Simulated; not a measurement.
# C4H7N: single points with varied inputs

How do the results and run time of C4H7N respond when the settings are drawn wide?

Program: an electronic-structure code, Gaussian basis. Level of theory: the settings change from run to run. These are calculated values, not measurements.

## 1. The relaxed structure

The structure was relaxed beforehand with PBE0-D4 in a triple-zeta def2 set.

SMILES `C#CC(C)N`, 12 atoms, charge 0, spin multiplicity 1.

Atoms are counted from 1 here; the program's logs count them from 0.

Bond lengths: C1–C2 1.202 Å, C1–H6 1.064 Å, C2–C3 1.467 Å, C3–C4 1.522 Å, C3–N5 1.459 Å, C3–H7 1.096 Å, C4–H8 1.091 Å, C4–H9 1.093 Å, C4–H10 1.091 Å, N5–H11 1.013 Å, N5–H12 1.014 Å. Angles: C2–C1–H6 179.8°, C1–C2–C3 178.3°, C2–C3–C4 110.9°, C2–C3–N5 113.5°, C2–C3–H7 107.5°, C4–C3–N5 109.6°, C4–C3–H7 108.1°, N5–C3–H7 106.9°, C3–C4–H8 109.4°, C3–C4–H9 110.3°, C3–C4–H10 110.9°, H8–C4–H9 108.7°, H8–C4–H10 109.5°, H9–C4–H10 108.0°, C3–N5–H11 109.9°, C3–N5–H12 109.2°, H11–N5–H12 106.3°.

## 2. revPBE/cc-pVDZ

This run has a grid of angular degree 47, a point charge of 2.00 e beside it, D3(BJ) dispersion.

Input file in.yaml:

```yaml
crystal:
  periodic: [false, false, false]
  atoms:
    - {symbol: C, position_ang: [-0.913397, 1.987435, -0.915853]}
    - {symbol: C, position_ang: [-0.285904, 1.018609, -0.581957]}
    - {symbol: C, position_ang: [0.448012, -0.189335, -0.188817]}
    - {symbol: C, position_ang: [0.528948, -0.307932, 1.326843]}
    - {symbol: N, position_ang: [-0.109862, -1.416955, -0.747182]}
    - {symbol: H, position_ang: [-1.466636, 2.847093, -1.211838]}
    - {symbol: H, position_ang: [1.468296, -0.096805, -0.578682]}
    - {symbol: H, position_ang: [1.112565, -1.190877, 1.590545]}
    - {symbol: H, position_ang: [-0.472034, -0.409630, 1.753598]}
    - {symbol: H, position_ang: [0.992685, 0.577542, 1.763056]}
    - {symbol: H, position_ang: [-0.162683, -1.343927, -1.756424]}
    - {symbol: H, position_ang: [-1.063090, -1.530416, -0.419087]}
basis:
  gaussian: {orbitals: cc-pVDZ, final_grid: {core_spheres: 20, valence_spheres: 16, degree: 47}, point_charges: [{charge: 2.00, position_ang: [5.626, -0.767, -0.235]}]}
hamiltonian: {xc: {name: revPBE}, dispersion: d3bj}
output: {forces: true}
```

The run is started by

```console
dft run in.yaml --threads 4 --pin off --events-out ev --progress --plain --max-ram 10444MiB
```

The program printed, shortened:

```text
Functional definition: revPBE
  name "revPBE"
  cite "Zhang & Yang, Phys. Rev. Lett. 80, 890 (1998) doi:10.1103/PhysRevLett.80.890"
  cite "Perdew, Burke & Ernzerhof, Phys. Rev. Lett. 77, 3865 (1996) doi:10.1103/PhysRevLett.77.3865"
[...]
1324 factors; their error is unknown
[...]
mean field -5748.82849580 eV, -211.2655505246 hartree, gradient 4.3e-5 eV, S^2 0.000000; 0 other end points of the search recorded, 0 dependent functions left out
[...]
reference -5748.82853895 eV, -211.2655521103 hartree; 19, 19 occupied and 86, 86 virtual orbitals, 1324 factors
Total energy: -5749.43077117 eV, -211.2876837362 hartree
Atom 0 at    -0.913397     1.987435    -0.915853 Å, force    -0.935894     1.507428    -0.531097 eV/Å
Atom 1 at    -0.285904     1.018609    -0.581957 Å, force     1.235130    -1.524550     0.585048 eV/Å
Atom 2 at     0.448012    -0.189335    -0.188817 Å, force    -0.802586     0.127643     0.008960 eV/Å
Atom 3 at     0.528948    -0.307932     1.326843 Å, force     0.114401     0.048639    -0.070393 eV/Å
Atom 4 at    -0.109862    -1.416955    -0.747182 Å, force     0.925425    -0.708124     0.317532 eV/Å
Atom 5 at    -1.466636     2.847093    -1.211838 Å, force    -0.380869     0.511472    -0.178369 eV/Å
Atom 6 at     1.468296    -0.096805    -0.578682 Å, force     0.855078     0.059023    -0.362654 eV/Å
Atom 7 at     1.112565    -1.190877     1.590545 Å, force     0.240663    -0.587480     0.216652 eV/Å
Atom 8 at    -0.472034    -0.409630     1.753598 Å, force    -0.413580    -0.048631     0.228806 eV/Å
Atom 9 at     0.992685     0.577542     1.763056 Å, force     0.163559     0.515410     0.283520 eV/Å
Atom 10 at    -0.162683    -1.343927    -1.756424 Å, force    -0.220237     0.132744    -0.669143 eV/Å
Atom 11 at    -1.063090    -1.530416    -0.419087 Å, force    -0.650077    -0.026654     0.166258 eV/Å
Dipole moment:    -0.494252     0.158545    -0.069932 e Å
```

It took 1.4 s on 4 threads of Arm Neoverse V2, shared host.

Largest force 2.047 eV/Å, dipole 2.52 D.

## 3. B3LYP/6-31++G**

This run has D3(BJ) with three-body dispersion.

Changes to in.yaml since step 2:

```diff
@@ -16,4 +16,4 @@
 basis:
-  gaussian: {orbitals: cc-pVDZ, final_grid: {core_spheres: 20, valence_spheres: 16, degree: 47}, point_charges: [{charge: 2.00, position_ang: [5.626, -0.767, -0.235]}]}
-hamiltonian: {xc: {name: revPBE}, dispersion: d3bj}
+  gaussian: {orbitals: "6-31++G**"}
+hamiltonian: {xc: {name: B3LYP}, dispersion: d3bjatm}
 output: {forces: true}
```

Same command.

The program printed, shortened:

```text
Functional definition: B3LYP
  name "B3LYP"
  cite "Stephens, Devlin, Chabalowski & Frisch, J. Phys. Chem. 98, 11623 (1994) doi:10.1021/j100096a001"
  cite "Becke, Phys. Rev. A 38, 3098 (1988) doi:10.1103/PhysRevA.38.3098"
  cite "Lee, Yang & Parr, Phys. Rev. B 37, 785 (1988) doi:10.1103/PhysRevB.37.785"
  cite "Vosko, Wilk & Nusair, Can. J. Phys. 58, 1200 (1980) doi:10.1139/p80-159"
[...]
1247 factors; integrals over basis functions are off by at most 1.5e-3 eV
[...]
mean field -5750.75106875 eV, -211.3362037775 hartree, gradient 7.1e-5 eV, S^2 0.000000; 0 other end points of the search recorded, 0 dependent functions left out
[...]
reference -5750.75142578 eV, -211.3362168981 hartree; 19, 19 occupied and 118, 118 virtual orbitals, 1247 factors
Total energy: -5751.14137124 eV, -211.3505471295 hartree
[...]
Atom 2 at     0.448012    -0.189335    -0.188817 Å, force     0.246274     0.161174    -0.063536 eV/Å
Atom 3 at     0.528948    -0.307932     1.326843 Å, force     0.031276    -0.036926     0.251136 eV/Å
Atom 4 at    -0.109862    -1.416955    -0.747182 Å, force    -0.029502    -0.286156    -0.076743 eV/Å
Atom 5 at    -1.466636     2.847093    -1.211838 Å, force    -0.033394     0.053916    -0.017902 eV/Å
Atom 6 at     1.468296    -0.096805    -0.578682 Å, force     0.073802    -0.017342    -0.023470 eV/Å
Atom 7 at     1.112565    -1.190877     1.590545 Å, force     0.044768    -0.063921     0.033341 eV/Å
Atom 8 at    -0.472034    -0.409630     1.753598 Å, force    -0.077327    -0.010271     0.048630 eV/Å
Atom 9 at     0.992685     0.577542     1.763056 Å, force     0.037601     0.067540     0.043394 eV/Å
Atom 10 at    -0.162683    -1.343927    -1.756424 Å, force     0.009181    -0.038245    -0.187415 eV/Å
Atom 11 at    -1.063090    -1.530416    -0.419087 Å, force    -0.165962    -0.069518     0.064433 eV/Å
Dipole moment:    -0.107686     0.114465    -0.037118 e Å
```

Wall time 1.8 s (4 threads of Arm Neoverse V2, shared host).

Largest force 0.990 eV/Å, dipole 0.78 D.

## 4. wB97X/6-31++G**

Options: charge +1, multiplicity 2.

Changes to in.yaml since step 3:

```diff
@@ -17,3 +17,5 @@
   gaussian: {orbitals: "6-31++G**"}
-hamiltonian: {xc: {name: B3LYP}, dispersion: d3bjatm}
+total_charge: 1
+magnetization: {spin_polarized: true, initial_magnetization: 1}
+hamiltonian: {xc: {name: wB97X}}
 output: {forces: true}
```

Same command.

The program printed, shortened:

```text
Functional definition: wB97X
  name "wB97X"
  cite "Chai & Head-Gordon, J. Chem. Phys. 128, 084106 (2008) doi:10.1063/1.2834918"
  cite "Becke, J. Chem. Phys. 107, 8554 (1997) doi:10.1063/1.475007"
[...]
  # The coefficients of nought are those of the uniform gas.
[...]
      + exact_x_lr(omega)
[...]
      + integral(e_c_pw_opposite_spin*poly(b97_u_opposite, 1, cos1, cos2, cos3, cos4))
1246 factors; integrals over basis functions are off by at most 1.5e-3 eV
344 factors; integrals over basis functions are off by at most 2.1e-5 eV
[...]
mean field -5739.38011757 eV, -210.9183290290 hartree, gradient 2.4e-5 eV, S^2 0.764709; 4 other end points of the search recorded, 0 dependent functions left out
[...]
reference -5739.38004959 eV, -210.9183265309 hartree; 19, 18 occupied and 118, 119 virtual orbitals, 1246 factors
Total energy: -5739.38004959 eV, -210.9183265309 hartree
[...]
Atom 2 at     0.448012    -0.189335    -0.188817 Å, force     2.335479     0.573678     1.566795 eV/Å
Atom 3 at     0.528948    -0.307932     1.326843 Å, force    -0.191616    -0.239050     0.188974 eV/Å
Atom 4 at    -0.109862    -1.416955    -0.747182 Å, force    -1.794883     2.878587    -0.886640 eV/Å
Atom 5 at    -1.466636     2.847093    -1.211838 Å, force    -0.126477     0.372631    -0.034307 eV/Å
Atom 6 at     1.468296    -0.096805    -0.578682 Å, force    -0.008061    -0.039827    -0.113963 eV/Å
Atom 7 at     1.112565    -1.190877     1.590545 Å, force     0.104174    -0.015625     0.091026 eV/Å
Atom 8 at    -0.472034    -0.409630     1.753598 Å, force    -0.061641     0.023337     0.083511 eV/Å
Atom 9 at     0.992685     0.577542     1.763056 Å, force     0.063926     0.011969    -0.062018 eV/Å
Atom 10 at    -0.162683    -1.343927    -1.756424 Å, force     0.535448    -0.895649    -0.814844 eV/Å
Atom 11 at    -1.063090    -1.530416    -0.419087 Å, force    -0.393038    -1.087931     0.619338 eV/Å
Dipole moment:    -0.277370    -0.276949    -0.444635 e Å
```

Wall time 17 s (4 threads of Arm Neoverse V2, shared host); peak memory 0.58 GiB.

Largest force 3.506 eV/Å, ⟨S²⟩ 0.765.

## 5. r2SCAN/def2-TZVPP

This run has high accuracy.

Changes to in.yaml since step 4:

```diff
@@ -16,6 +16,4 @@
 basis:
-  gaussian: {orbitals: "6-31++G**"}
-total_charge: 1
-magnetization: {spin_polarized: true, initial_magnetization: 1}
-hamiltonian: {xc: {name: wB97X}}
-output: {forces: true}
+  gaussian: {orbitals: def2-TZVPP}
+hamiltonian: {xc: {name: r2SCAN}}
+accuracy: high
```

Same command.

The program printed:

```text
Functional definition: r2SCAN
  name "r2SCAN"
  cite "Furness, Kaplan, Ning, Perdew & Sun, J. Phys. Chem. Lett. 11, 8208 (2020) doi:10.1021/acs.jpclett.0c02405"
  cite "Furness, Kaplan, Ning, Perdew & Sun, J. Phys. Chem. Lett. 11, 9248 (2020) doi:10.1021/acs.jpclett.0c03077"
  parent r2scan
  parameter k0 = 0.174
  parameter k1 = 0.065
  parameter a1 = 4.9479
  exchange = r2scan_x(k0 = k0, k1 = k1, a1 = a1)
  correlation = r2scan_c
4435 factors; integrals over basis functions are off by at most 8.0e-9 eV
mean field evaluation 1: about -5735.2114 eV, gradient 7.8e1 eV
mean field evaluation 2: about -5723.6009 eV, gradient 1.0e2 eV
mean field evaluation 4: about -5748.4725 eV, gradient 1.3e1 eV
mean field evaluation 8: about -5748.8556 eV, gradient 9.0e-1 eV
mean field evaluation 16: about -5748.8574 eV, gradient 1.2e-4 eV
mean field -5748.85741507 eV, -211.2666132884 hartree, gradient 4.1e-8 eV, S^2 0.000000; 0 other end points of the search recorded, 0 dependent functions left out
reference -5748.85741600 eV, -211.2666133226 hartree; 19, 19 occupied and 234, 234 virtual orbitals, 4435 factors
Total energy: -5748.85741600 eV, -211.2666133226 hartree
```

Wall time 15 s (4 threads of Arm Neoverse V2, shared host); peak memory 1.8 GiB.

## 6. wB97/aug-cc-pVTZ

Changes to in.yaml since step 5:

```diff
@@ -16,4 +16,4 @@
 basis:
-  gaussian: {orbitals: def2-TZVPP}
-hamiltonian: {xc: {name: r2SCAN}}
-accuracy: high
+  gaussian: {orbitals: aug-cc-pVTZ}
+hamiltonian: {xc: {name: wB97}}
+output: {forces: true}
```

Launched as before.

The program printed, shortened:

```text
Functional definition: wB97
  name "wB97"
  cite "Chai & Head-Gordon, J. Chem. Phys. 128, 084106 (2008) doi:10.1063/1.2834918"
  cite "Becke, J. Chem. Phys. 107, 8554 (1997) doi:10.1063/1.475007"
[...]
  # The coefficients of nought are those of the uniform gas.
[...]
      + integral(e_c_pw_opposite_spin*poly(b97_u_opposite, 1, cos1, cos2, cos3, cos4))
1441 factors; their error is unknown
847 factors; integrals over basis functions are off by at most 4.0e-5 eV
[...]
mean field -5751.14124349 eV, -211.3505424348 hartree, gradient 8.0e-5 eV, S^2 0.000000; 0 other end points of the search recorded, 0 dependent functions left out
[...]
reference -5751.14122526 eV, -211.3505417648 hartree; 19, 19 occupied and 372, 372 virtual orbitals, 1441 factors
Total energy: -5751.14122526 eV, -211.3505417648 hartree
[...]
Atom 2 at     0.448012    -0.189335    -0.188817 Å, force     0.360227    -0.178233     0.060843 eV/Å
Atom 3 at     0.528948    -0.307932     1.326843 Å, force     0.010648    -0.012067     0.105990 eV/Å
Atom 4 at    -0.109862    -1.416955    -0.747182 Å, force    -0.135317    -0.046608    -0.100941 eV/Å
Atom 5 at    -1.466636     2.847093    -1.211838 Å, force    -0.027999     0.052462    -0.015135 eV/Å
Atom 6 at     1.468296    -0.096805    -0.578682 Å, force    -0.042081    -0.001788     0.011862 eV/Å
Atom 7 at     1.112565    -1.190877     1.590545 Å, force    -0.005077     0.007715     0.002700 eV/Å
Atom 8 at    -0.472034    -0.409630     1.753598 Å, force    -0.013378    -0.005820    -0.006511 eV/Å
Atom 9 at     0.992685     0.577542     1.763056 Å, force     0.000236     0.004209    -0.000811 eV/Å
Atom 10 at    -0.162683    -1.343927    -1.756424 Å, force     0.007027    -0.036725     0.031549 eV/Å
Atom 11 at    -1.063090    -1.530416    -0.419087 Å, force     0.026563    -0.027736    -0.002260 eV/Å
Dipole moment:    -0.097887     0.107528    -0.034861 e Å
```

Wall time 13 s (4 threads of Arm Neoverse V2, shared host); peak memory 1.4 GiB.

Largest force 0.658 eV/Å, dipole 0.72 D.

(Part 1 of 2 ends here.)
